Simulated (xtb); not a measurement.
xtb input (GFN2-xTB):

```bash
xtb mol.xyz --gfn 2 --ohess tight --chrg 0 --uhf 1
```
mol.xyz:
```
7

C     -0.01922526    -0.14952889    -1.20277671
Si     0.03555349    -0.14853587     0.71632464
H     -0.88527717     0.34353218    -1.55764255
H      0.92300310     0.38451446    -1.61751596
H      0.01417625     1.23830280     1.23351480
H     -1.17885902    -0.83005639     1.21713695
H      1.23496276    -0.85076579     1.20885040
```

Output:

```
-----------------------------------------------------------
     |                   =====================                   |
     |                           x T B                           |
     |                   =====================                   |
     |                         S. Grimme                         |
     |          Mulliken Center for Theoretical Chemistry        |
     |                    University of Bonn                     |
      -----------------------------------------------------------

   xtb is free software: you can redistribute it and/or modify it under
   the terms of the GNU Lesser General Public License as published by
   the Free Software Foundation, either version 3 of the License, or
   (at your option) any later version.

   xtb is distributed in the hope that it will be useful,
   but WITHOUT ANY WARRANTY; without even the implied warranty of
   MERCHANTABILITY or FITNESS FOR A PARTICULAR PURPOSE.  See the
   GNU Lesser General Public License for more details.

   Cite this work as:
   * C. Bannwarth, E. Caldeweyher, S. Ehlert, A. Hansen, P. Pracht,
     J. Seibert, S. Spicher, S. Grimme, WIREs Comput. Mol. Sci., 2020, 11,
     e01493. DOI: 10.1002/wcms.1493

   for GFN2-xTB:
   * C. Bannwarth, S. Ehlert and S. Grimme., J. Chem. Theory Comput., 2019,
     15, 1652-1671. DOI: 10.1021/acs.jctc.8b01176
   for GFN1-xTB:
   * S. Grimme, C. Bannwarth, P. Shushkov, J. Chem. Theory Comput., 2017,
     13, 1989-2009. DOI: 10.1021/acs.jctc.7b00118
   for GFN0-xTB:
   * P. Pracht, E. Caldeweyher, S. Ehlert, S. Grimme, ChemRxiv, 2019, preprint.
     DOI: 10.26434/chemrxiv.8326202.v1
   for GFN-FF:
   * S. Spicher and S. Grimme, Angew. Chem. Int. Ed., 2020, 59, 15665-15673.
     DOI: 10.1002/anie.202004239

   for ALPB and GBSA implicit solvation:
   * S. Ehlert, M. Stahn, S. Spicher, S. Grimme, J. Chem. Theory Comput.,
     2021, 17, 4250-4261. DOI: 10.1021/acs.jctc.1c00471

   for ddCOSMO and CPCM-X implicit solvation:
   * M. Stahn, S. Ehlert, S. Grimme, J. Phys. Chem. A,
     2023, XX, XXXX-XXXX. DOI: 10.1021/acs.jpca.3c04382

   for DFT-D4:
   * E. Caldeweyher, C. Bannwarth and S. Grimme, J. Chem. Phys., 2017,
     147, 034112. DOI: 10.1063/1.4993215
   * E. Caldeweyher, S. Ehlert, A. Hansen, H. Neugebauer, S. Spicher,
     C. Bannwarth and S. Grimme, J. Chem. Phys., 2019, 150, 154122.
     DOI: 10.1063/1.5090222
   * E. Caldeweyher, J.-M. Mewes, S. Ehlert and S. Grimme, Phys. Chem. Chem. Phys.
     2020, 22, 8499-8512. DOI: 10.1039/D0CP00502A

   for sTDA-xTB:
   * S. Grimme and C. Bannwarth, J. Chem. Phys., 2016, 145, 054103.
     DOI: 10.1063/1.4959605

   in the mass-spec context:
   * V. Asgeirsson, C. Bauer and S. Grimme, Chem. Sci., 2017, 8, 4879.
[...]
   center of mass at/Å    :        0.0194405      -0.0278789       0.1738342
  moments of inertia/u·Å² :        0.7402137E+01   0.4184505E+02   0.4358083E+02
rotational constants/cm⁻¹ :        0.2277401E+01   0.4028584E+00   0.3868130E+00

 * 6 selected distances

     #   Z          #   Z                                           value/Å
     1   6 C        2  14 Si                                      1.8433954 (max)
     1   6 C        3   1 H                                       1.0756355 (min)
     1   6 C        4   1 H                                       1.0761271
     2  14 Si       5   1 H                                       1.4723064
     2  14 Si       6   1 H                                       1.4658394
     2  14 Si       7   1 H                                       1.4647267

 * 3 distinct bonds (by element types)

   Z      Z             #   av. dist./Å        max./Å        min./Å
   1 H    6 C           2     1.0758813     1.0761271     1.0756355
   1 H   14 Si          3     1.4676242     1.4723064     1.4647267
   6 C   14 Si          1     1.8433954     1.8433954     1.8433954

           -------------------------------------------------
          |               Frequency Printout                |
           -------------------------------------------------
 projected vibrational frequencies (cm⁻¹)
eigval :       -0.00    -0.00    -0.00     0.00     0.00     0.00
eigval :       10.30   480.83   496.97   548.27   737.88   779.19
eigval :      794.99   805.53   846.68  1394.42  2166.69  2235.12
eigval :     2247.72  3095.49  3135.99
 reduced masses (amu)
   1: 14.06   2: 21.51   3: 19.21   4: 15.14   5:  5.13   6: 11.83   7:  1.01   8:  2.15
   9:  2.35  10:  5.03  11:  3.79  12:  2.31  13:  2.08  14:  2.45  15: 15.71  16:  2.55
Molecule has no symmetry elements
It seems to be the C1 point group
  17:  1.94  18:  1.94  19:  1.60  20:  1.49  21:  2.12
 IR intensities (km·mol⁻¹)
   1:  0.20   2:  0.08   3:  0.01   4:  0.05   5:  0.04   6:  0.20   7:  1.05   8:  2.05
   9: 38.84  10:120.33  11: 37.63  12:184.87  13:259.88  14:190.30  15: 94.89  16:  0.37
  17:298.39  18:356.16  19:217.13  20:  6.26  21: 30.59
 Raman intensities (Ä⁴*amu⁻¹)
   1:  0.00   2:  0.00   3:  0.00   4:  0.00   5:  0.00   6:  0.00   7:  0.00   8:  0.00
   9:  0.00  10:  0.00  11:  0.00  12:  0.00  13:  0.00  14:  0.00  15:  0.00  16:  0.00
  17:  0.00  18:  0.00  19:  0.00  20:  0.00  21:  0.00
 output can be read by thermo (or use thermo option).
 writing <g98.out> molden fake output.
 recommended (thermochemical) frequency scaling factor: 1.0
           -------------------------------------------------
          |             Thermodynamic Functions             |
           -------------------------------------------------

c1  symmetry found (for desy threshold:  0.10E+00) used in thermo

          ...................................................
          :                      SETUP                      :
          :.................................................:
          :  # frequencies                          15      :
          :  # imaginary freq.                       0      :
          :  linear?                             false      :
          :  only rotor calc.                    false      :
          :  symmetry                               c1      :
          :  rotational number                       1      :
          :  scaling factor                  1.0000000      :
          :  rotor cutoff                   50.0000000 cm⁻¹ :
          :  imag. cutoff                  -20.0000000 cm⁻¹ :
          :.................................................:

    mode    ω/cm⁻¹     T·S(HO)/kcal·mol⁻¹    T·S(FR)/kcal·mol⁻¹   T·S(vib)
   ------------------------------------------------------------------------
       1     10.30    -2.37107 (  0.18%)    -1.50935 ( 99.82%)    -1.51090
   ------------------------------------------------------------------------

   temp. (K)  partition function   enthalpy   heat capacity  entropy
                                   cal/mol     cal/K/mol   cal/K/mol   J/K/mol
 298.15  VIB   30.3                 1249.171      8.134      8.085
         ROT  0.888E+04              888.752      2.981     21.047
         INT  0.269E+06             2137.924     11.115     29.132
         TR   0.293E+27             1481.254      4.968     37.330
         TOT                        3619.1775    16.0828    66.4623   278.0784

       T/K    H(0)-H(T)+PV         H(T)/Eh          T*S/Eh         G(T)/Eh
   ------------------------------------------------------------------------
    298.15    0.576753E-02    0.508207E-01    0.315784E-01    0.192423E-01
   ------------------------------------------------------------------------

         :::::::::::::::::::::::::::::::::::::::::::::::::::::
         ::                  THERMODYNAMIC                  ::
         :::::::::::::::::::::::::::::::::::::::::::::::::::::
         :: total free energy          -6.303862965644 Eh   ::
         ::.................................................::
         :: total energy               -6.323105304433 Eh   ::
         :: zero point energy           0.045053206499 Eh   ::
         :: G(RRHO) w/o ZPVE           -0.025810867710 Eh   ::
         :: G(RRHO) contrib.            0.019242338789 Eh   ::
         :::::::::::::::::::::::::::::::::::::::::::::::::::::

optimized geometry written to: xtbopt.xyz

           -------------------------------------------------
          | TOTAL ENERGY               -6.323105304433 Eh   |
          | TOTAL ENTHALPY             -6.272284571396 Eh   |
          | TOTAL FREE ENERGY          -6.303862965644 Eh   |
          | GRADIENT NORM               0.000463097649 Eh/α |
          | HOMO-LUMO GAP               4.742850345205 eV   |
           -------------------------------------------------

------------------------------------------------------------------------
Note: The following floating-point exceptions are signalling: IEEE_DENORMAL
normal termination of xtb
------------------------------------------------------------------------
 total:
 SCF:
 ANC optimizer:
 analytical hessian:
```
